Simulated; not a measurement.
With the unnamed program at the PBEsol level (PAW), Sc in the hcp (Mg type) structure (P6_3/mmc) relaxes to a = 3.277 Å, c = 5.082 Å. Sc has 12 nearest neighbours from 3.17 Å (anticuboctahedral).

Electronic character: metallic (no gap).

Measured, for comparison: V (Å³/atom) 24.77 [static lattice; 0 K; as given in K. Lejaeghere, V. Van Speybroeck, G. Van Oost et al., Critical reviews in solid state and materials sciences (2013), arXiv:1204.2733] against 23.63. The calculation is for a static lattice.

The cell was relaxed with PBEsol under the symmetry of its start. The run is not spin-polarised. Axis ratios of metals converge slowly with the k-mesh, so a and c are less sure than the volume.

Potentials: the later of the program's two PAW sets.
